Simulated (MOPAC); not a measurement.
Job for MOPAC: PM6 on Si2H6 (SMILES [SiH3][SiH3]), a point of a bond scan (R = 2.344 Å).

```
PM6 1SCF PRECISE CHARGE=0 THREADS=1
H6Si2

Si    -1.16818991 1     0.09529470 1    -0.01499423 1
Si     1.16818991 1    -0.09529470 1     0.01499423 1
H     -1.74824247 1    -0.84295055 1    -1.00657633 1
H     -1.56707583 1     1.47655437 1    -0.37970226 1
H     -1.72749062 1    -0.22223836 1     1.32155194 1
H      1.56707583 1    -1.47655437 1     0.37970226 1
H      1.74824247 1     0.84295055 1     1.00657633 1
H      1.72749062 1     0.22223836 1    -1.32155194 1
```

The log:

```
*******************************************************************************
 **                                                                           **
 **                              MOPAC v23.2.5                                **
 **                                                                           **
 *******************************************************************************
 ** MOPAC's Digital Object Identifier: https://doi.org/10.5281/zenodo.6511958 **
 **                                                                           **
 ** Please cite the open-source release paper for use of this MOPAC version:  **
 ** J. E. Moussa and J. J. P. Stewart (2026)                                  **
 ** MOPAC: An open-source semiempirical molecular orbital program             **
 ** J. Open Source Softw., 11(119), 8025, https://doi.org/10.21105/joss.08025 **
 *******************************************************************************

                              PM6 CALCULATION RESULTS

 *******************************************************************************
 *  PM6        - The PM6 Hamiltonian to be used
 *
 *
 *
 *                 CHARGE ON SYSTEM = 0
 *
 *
 *
 *  PRECISE    - TIGHTER CRITERIA TO BE USED
 *  1SCF       - DO 1 SCF AND THEN STOP
 *  THREADS=1  - MULTI-THREADING NOT USED
 *  T=         - A TIME OF 172800.0 SECONDS REQUESTED
 *  DUMP=N     - RESTART FILE WRITTEN EVERY 7200.0 SECONDS REQUESTED
 *******************************************************************************
PM6 1SCF PRECISE CHARGE=0 THREADS=1
 H6Si2

   ATOM   CHEMICAL          X               Y               Z
  NUMBER   SYMBOL      (ANGSTROMS)     (ANGSTROMS)     (ANGSTROMS)

     1      Si         -1.16818991  *   0.09529470  *  -0.01499423  *
     2      Si          1.16818991  *  -0.09529470  *   0.01499423  *
     3       H         -1.74824247  *  -0.84295055  *  -1.00657633  *
     4       H         -1.56707583  *   1.47655437  *  -0.37970226  *
     5       H         -1.72749062  *  -0.22223836  *   1.32155194  *
     6       H          1.56707583  *  -1.47655437  *   0.37970226  *
     7       H          1.74824247  *   0.84295055  *   1.00657633  *
     8       H          1.72749062  *   0.22223836  *  -1.32155194  *



          CARTESIAN COORDINATES

    NO.       ATOM           X           Y           Z

     1        Si         -1.1682      0.0953     -0.0150
     2        Si          1.1682     -0.0953      0.0150
     3         H         -1.7482     -0.8430     -1.0066
     4         H         -1.5671      1.4766     -0.3797
     5         H         -1.7275     -0.2222      1.3216
     6         H          1.5671     -1.4766      0.3797
     7         H          1.7482      0.8430      1.0066
     8         H          1.7275      0.2222     -1.3216

 General Reference for PM6:
 "Optimization of Parameters for Semiempirical Methods V: Modification of NDDO Approximations
 and Application to 70 Elements", J. J. P. Stewart, J. Mol. Mod., 13, 1173-1213 (2007)
 URL: https://link.springer.com/article/10.1007/s00894-007-0233-4

           Empirical Formula: H6 Si2  =     8 atoms



      MOLECULAR POINT GROUP   :   D3d


      RHF CALCULATION, NO. OF DOUBLY OCCUPIED LEVELS = 7


 -------------------------------------------------------------------------------
 PM6 1SCF PRECISE CHARGE=0 THREADS=1
 H6Si2



     1SCF WAS SPECIFIED, SO BFGS WAS NOT USED
     SCF FIELD WAS ACHIEVED


                              PM6 CALCULATION
                                                       MOPAC v23.2.5 Linux




          FINAL HEAT OF FORMATION =         19.26889 KCAL/MOL =      80.62103 KJ/MOL


          COSMO AREA              =        117.77 SQUARE ANGSTROMS
          COSMO VOLUME            =        109.37 CUBIC ANGSTROMS

          IONIZATION POTENTIAL    =          9.085824 EV
          HOMO LUMO ENERGIES (EV) =         -9.086 -0.312
          NO. OF FILLED LEVELS    =          7
          MOLECULAR WEIGHT        =         62.2184         POINT GROUP:  D3d

          MOLECULAR DIMENSIONS (Angstroms)

            Atom       Atom       Distance
            H     7    H     3     4.37269
            H     6    H     4     4.02141
            H     5    H     8     3.85824


          SCF CALCULATIONS        =          1





   ATOM   CHEMICAL          X               Y               Z
  NUMBER   SYMBOL      (ANGSTROMS)     (ANGSTROMS)     (ANGSTROMS)

     1      Si         -1.16818991  *   0.09529470  *  -0.01499423  *
     2      Si          1.16818991  *  -0.09529470  *   0.01499423  *
     3       H         -1.74824247  *  -0.84295055  *  -1.00657633  *
     4       H         -1.56707583  *   1.47655437  *  -0.37970226  *
     5       H         -1.72749062  *  -0.22223836  *   1.32155194  *
     6       H          1.56707583  *  -1.47655437  *   0.37970226  *
     7       H          1.74824247  *   0.84295055  *   1.00657633  *
     8       H          1.72749062  *   0.22223836  *  -1.32155194  *

                             CARTESIAN COORDINATES

   1   Si       -1.168189910     0.095294700    -0.014994230
   2   Si        1.168189910    -0.095294700     0.014994230
   3    H       -1.748242470    -0.842950550    -1.006576330
   4    H       -1.567075830     1.476554370    -0.379702260
   5    H       -1.727490620    -0.222238360     1.321551940
   6    H        1.567075830    -1.476554370     0.379702260
   7    H        1.748242470     0.842950550     1.006576330
   8    H        1.727490620     0.222238360    -1.321551940


           Empirical Formula: H6 Si2  =     8 atoms



      MOLECULAR POINT GROUP   :   D3d


                  EIGENVALUES
 -20.49963 -18.20945 -12.36604 -12.36604 -11.46078 -11.46078  -9.08582  -0.31245
   0.00860   0.00860   0.77681   0.99119   0.99119   1.52549   1.52549   1.94951
   2.21966   2.21966   3.42886   3.69178   4.38818   4.38818   4.55302   4.55302


              NET ATOMIC CHARGES AND DIPOLE CONTRIBUTIONS

  ATOM NO.   TYPE          CHARGE      No. of ELECS.   s-Pop       p-Pop       d-Pop
    1         Si           0.054040        3.9460     1.25409     2.26979     0.42208
    2         Si           0.054040        3.9460     1.25409     2.26979     0.42208
    3          H          -0.018013        1.0180     1.01801
    4          H          -0.018013        1.0180     1.01801
    5          H          -0.018013        1.0180     1.01801
    6          H          -0.018013        1.0180     1.01801
    7          H          -0.018013        1.0180     1.01801
    8          H          -0.018013        1.0180     1.01801
 DIPOLE           X         Y         Z       TOTAL
 POINT-CHG.     0.000    -0.000     0.000     0.000
 HYBRID        -0.000     0.000    -0.000     0.000
 SUM            0.000    -0.000     0.000     0.000


          ATOMIC ORBITAL ELECTRON POPULATIONS

     Atom    s        px        py        pz      x^2-y^2     xz        z^2       yz        xy
    1 Si   1.25409   0.77398   0.74799   0.74782   0.11263   0.06519   0.10186   0.09586   0.04654
    2 Si   1.25409   0.77398   0.74799   0.74782   0.11263   0.06519   0.10186   0.09586   0.04654
    3  H   1.01801
    4  H   1.01801
    5  H   1.01801
    6  H   1.01801
    7  H   1.01801
    8  H   1.01801

 **********************
 *                    *
 * JOB ENDED NORMALLY *
 *                    *
 **********************




 == MOPAC DONE ==
```

The run finished.

Cost: roughly 0.020 core-seconds.
